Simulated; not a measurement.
# CHBSi (singlet): one geometry, many settings at a displaced geometry (v1), part 2 of 2

Gaussian basis; the settings change from run to run. Earlier steps stand in the parts before.

## (8) HF/cc-pVDZ

in.yaml

```yaml
crystal:
  periodic: [false, false, false]
  atoms:
    - {symbol: B, position_ang: [0.002337, -0.001845, 0.828721]}
    - {symbol: C, position_ang: [0.001504, -0.017987, -0.545032]}
    - {symbol: Si, position_ang: [0.049468, 0.041323, -2.262945]}
    - {symbol: H, position_ang: [-0.053309, -0.021491, 1.979257]}
basis:
  gaussian: {orbitals: cc-pVDZ}
magnetization: {spin_polarized: true, initial_magnetization: 0}
hamiltonian: {xc: hf}
accuracy: high
output: {orbitals: {seedname: orbitals}}
```

On the command line:

```sh
$ dft run in.yaml --threads 1 --pin off --events-out ev --progress --plain --max-ram 2393MiB
```

Log:

```text
Functional definition: HF
  name "HF"
  cite "Fock, Z. Phys. 61, 126 (1930) doi:10.1007/BF01340294"
  parent pbe
  exchange = exact_x
  correlation = 0
1010 factors; integrals over basis functions are off by at most 3.6e-9 eV
mean field evaluation 1: about -9573.8268 eV, gradient 2.4e1 eV
mean field evaluation 2: about -9573.8355 eV, gradient 2.4e1 eV
mean field evaluation 4: about -9577.3284 eV, gradient 2.3e0 eV
mean field evaluation 8: about -9577.3799 eV, gradient 2.6e-4 eV
mean field evaluation 16: about -9577.0300 eV, gradient 3.9e0 eV
mean field evaluation 32: about -9577.1557 eV, gradient 1.5e0 eV
mean field evaluation 64: about -9576.6443 eV, gradient 3.3e0 eV
mean field evaluation 96: about -9574.8592 eV, gradient 6.8e0 eV
mean field -9577.37993542 eV, -351.9622208456 hartree, gradient 2.5e-8 eV, S^2 0.000000; 0 other end points of the search recorded, 0 dependent functions left out
reference -9577.37993542 eV, -351.9622208456 hartree; 13, 13 occupied and 38, 38 virtual orbitals, 1010 factors
Total energy: -9577.37993542 eV, -351.9622208456 hartree
```

It took 1.1 s on 1 thread of Intel Xeon 6975P-C, shared host.

From the report: ⟨S²⟩ of the determinant 0.000 (pure singlet: 0.00).

## (9) HF/6-31++G**

in.yaml, as its differences from that of step 8:

```diff
@@ -8,6 +8,5 @@
 basis:
-  gaussian: {orbitals: cc-pVDZ}
-magnetization: {spin_polarized: true, initial_magnetization: 0}
+  gaussian: {orbitals: "6-31++G**"}
+magnetization: {spin_polarized: false}
 hamiltonian: {xc: hf}
-accuracy: high
 output: {orbitals: {seedname: orbitals}}
```

Same command.

Log:

```text
Functional definition: HF
  name "HF"
  cite "Fock, Z. Phys. 61, 126 (1930) doi:10.1007/BF01340294"
  parent pbe
  exchange = exact_x
  correlation = 0
797 factors; their error is unknown
mean field evaluation 1: about -9571.6499 eV, gradient 4.3e1 eV
mean field evaluation 2: about -9573.4097 eV, gradient 3.3e1 eV
mean field evaluation 4: about -9576.7552 eV, gradient 1.5e0 eV
mean field evaluation 8: about -9576.7657 eV, gradient 9.3e-2 eV
mean field -9577.02021653 eV, -351.9490014200 hartree, gradient 1.9e-5 eV, S^2 0.000000; 0 other end points of the search recorded, 0 dependent functions left out
reference -9577.02021653 eV, -351.9490014200 hartree; 13, 13 occupied and 54, 54 virtual orbitals, 797 factors
Total energy: -9577.02021653 eV, -351.9490014200 hartree
```

It took 0.24 s on 1 thread of Intel Xeon 6975P-C, shared host.

## (10) BCCD on RHF/cc-pVDZ

in.yaml, as its differences from that of step 9:

```diff
@@ -8,5 +8,7 @@
 basis:
-  gaussian: {orbitals: "6-31++G**"}
+  gaussian: {orbitals: cc-pVDZ}
 magnetization: {spin_polarized: false}
-hamiltonian: {xc: hf}
-output: {orbitals: {seedname: orbitals}}
+hamiltonian: {pseudopotentials: {relativity: none}}
+correlation: {method: bccd, electrons: valence}
+accuracy: high
+output: {forces: true}
```

The command is unchanged.

Log:

```text
Functional definition: HF
  name "HF"
  cite "Fock, Z. Phys. 61, 126 (1930) doi:10.1007/BF01340294"
  parent pbe
  exchange = exact_x
  correlation = 0
1010 factors; integrals over basis functions are off by at most 3.6e-9 eV
mean field evaluation 1: about -9573.8268 eV, gradient 3.4e1 eV
mean field evaluation 2: about -9573.8355 eV, gradient 3.4e1 eV
mean field evaluation 4: about -9577.3284 eV, gradient 3.3e0 eV
mean field evaluation 8: about -9577.3799 eV, gradient 2.6e-4 eV
mean field evaluation 16: about -9577.3184 eV, gradient 3.3e0 eV
mean field -9577.37993542 eV, -351.9622208456 hartree, gradient 3.7e-8 eV, S^2 0.000000; 0 other end points of the search recorded, 0 dependent functions left out
7 core orbitals not correlated: weight in the atoms' cores, before any rotation towards them, 1.000 or more for the frozen orbitals, at most 0.000 for the correlated occupied ones
reference -9577.37993542 eV, -351.9622208456 hartree; 6, 6 occupied and 38, 38 virtual orbitals, 1010 factors
second order -7.65700335 eV of doubles, -0.00000000 eV of singles
cycle   1  -7.81382837 eV  change   -1.6e-1 eV  update   1.1e-1
cycle   2  -8.11342622 eV  change   -3.0e-1 eV  update   3.8e-2
cycle   3  -8.20154726 eV  change   -8.8e-2 eV  update   2.0e-2
cycle   4  -8.20062035 eV  change    9.3e-4 eV  update   6.0e-3
cycle   5  -8.19828988 eV  change    2.3e-3 eV  update   1.8e-3
cycle   6  -8.19849335 eV  change   -2.0e-4 eV  update   7.2e-4
cycle   7  -8.19844928 eV  change    4.4e-5 eV  update   2.4e-4
cycle   8  -8.19839346 eV  change    5.6e-5 eV  update   7.1e-5
cycle   9  -8.19837693 eV  change    1.7e-5 eV  update   3.1e-5
cycle  10  -8.19836572 eV  change    1.1e-5 eV  update   1.0e-5
cycle  11  -8.19836480 eV  change    9.2e-7 eV  update   4.3e-6
cycle  12  -8.19836652 eV  change   -1.7e-6 eV  update   1.8e-6
cycle  13  -8.19836682 eV  change   -3.1e-7 eV  update   8.6e-7
cycle  14  -8.19836783 eV  change   -1.0e-6 eV  update   3.3e-7
cycle  15  -8.19836750 eV  change    3.2e-7 eV  update   1.6e-7
cycle  16  -8.19836761 eV  change   -1.1e-7 eV  update   8.2e-8
cycle  17  -8.19836758 eV  change    3.2e-8 eV  update   5.4e-8
cycle  18  -8.19836760 eV  change   -2.3e-8 eV  update   4.3e-8
cycle  19  -8.19836760 eV  change   7.6e-11 eV  update   3.4e-8
cycle  20  -8.19836754 eV  change    6.7e-8 eV  update   1.7e-7
cycle  21  -8.19836754 eV  change   -2.5e-9 eV  update   6.3e-8
cycle  22  -8.19836754 eV  change    2.1e-9 eV  update   2.8e-8
cycle  23  -8.19836754 eV  change    1.5e-9 eV  update   1.4e-8
cycle  24  -8.19836755 eV  change   -8.6e-9 eV  update   6.2e-9
cycle  25  -8.19836755 eV  change  -7.6e-11 eV  update   3.3e-9
cycle  26  -8.19836755 eV  change  -9.0e-10 eV  update   1.9e-9
cycle  27  -8.19836755 eV  change  -7.5e-10 eV  update   1.2e-9
the calculation of the forces begins
Total energy: -9585.57830297 eV, -352.2635052959 hartree
Atom 0 at     0.002337    -0.001845     0.828721 Å, force    -0.116488    -0.077198    -0.618326 eV/Å
Atom 1 at     0.001504    -0.017987    -0.545032 Å, force     0.101901     0.074819    -1.268759 eV/Å
Atom 2 at     0.049468     0.041323    -2.262945 Å, force    -0.025317    -0.032371     0.857651 eV/Å
Atom 3 at    -0.053309    -0.021491     1.979257 Å, force     0.039904     0.034750     1.029434 eV/Å
Dipole moment:     0.010185     0.014113    -0.011744 e Å
```

It took 3.2 s on 1 thread of Intel Xeon 6975P-C, shared host.

From the report: correlation -8.1984 eV; largest double amplitude 0.06.

## (11) The runs in one table

```tsv
level	correlated	functions	energy (eV)	time
CCSDT(Q)/B on RHF/6-31G	outside noble gas	33	-9581.6843	1.5 s
MRCISD+Q(relaxed)(12,8)/STO-3G (mean of several states)	outside noble gas	20	-9468.3277	3.4 s
CCSD(T) on UHF/cc-pVDZ	outside noble gas	51	-9586.1351	2.8 s
CCSD(T)/cc-pVDZ (on r2SCAN orbitals)	outside noble gas	51	-9586.0887	1.4 s
BCCD on RHF/6-31G	valence	33	-9581.2004	0.63 s
CCSDT on RHF/STO-3G	outside noble gas	20	-9469.3761	0.39 s
HF/cc-pVDZ		51	-9577.3799	1.1 s
HF/6-31++G**		67	-9577.0202	0.24 s
BCCD on RHF/cc-pVDZ	valence	51	-9585.5783	3.2 s
```

## (12) Results

What follows sums up all 2 parts.

| quantity | value |
| --- | --- |
| runs | 9 |
| quickest | HF/6-31++G**, 0.24 s |
| slowest | MRCISD+Q(relaxed)(12,8)/STO-3G (mean of several states), 3.4 s |

What this shows: Total energies in different bases, with other cores or another treatment of relativity can't be set against each other. MRCISD+Q(relaxed)(12,8)/STO-3G (mean of several states) took 14 times as long as HF/6-31++G**; the jobs differ in more than the method.
